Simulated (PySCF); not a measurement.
Diamond: MP2 at its full settings () and at cheaper ones, in a cell of 2 atoms.

```json
[
 {"level and setting": "MP2 (PySCF)", "lattice constant a (Å)": "3.547", "bulk modulus B0 (GPa)": "458"},
 {"level and setting": "MP2/6-31G* (2×2×2 k mesh) (PySCF)", "lattice constant a (Å)": "3.624", "bulk modulus B0 (GPa)": "426"},
 {"level and setting": "MP2/GTH-SZV (2×2×2 k mesh) (PySCF)", "lattice constant a (Å)": "3.719", "bulk modulus B0 (GPa)": "356"},
 {"level and setting": "MP2/STO-3G (2×2×2 k mesh) (PySCF)", "lattice constant a (Å)": "[?]", "bulk modulus B0 (GPa)": "[?]"}
]
```

**Question.** Some entries are withheld; supply them.

**Answer.** 
- MP2/STO-3G (2×2×2 k mesh) (PySCF), lattice constant a (Å): 3.700
- MP2/STO-3G (2×2×2 k mesh) (PySCF), bulk modulus B0 (GPa): 428

Largest shifts from the full settings: lattice constant a +4.85 % (MP2/GTH-SZV (2×2×2 k mesh)), against a difference of -0.17 % of the full result from the reference 3.553 Å (measured, static lattice: zero-point anharmonic expansion removed, sources range from 3.543 to 3.555; as tabulated in Mejia-Rodriguez and Trickey (2018), arXiv:1807.09216); bulk modulus -22 % (MP2/GTH-SZV (2×2×2 k mesh)), against a difference of +0.7 % of the full result from the reference 455 GPa (measured, 0 K value with the zero-point phonon effect removed; as tabulated in Mejia-Rodriguez and Trickey (2018), arXiv:1807.09216).

Run with cheap settings on purpose, which may leave them unconverged: MP2/6-31G* (2×2×2 k mesh), MP2/GTH-SZV (2×2×2 k mesh), MP2/STO-3G (2×2×2 k mesh).
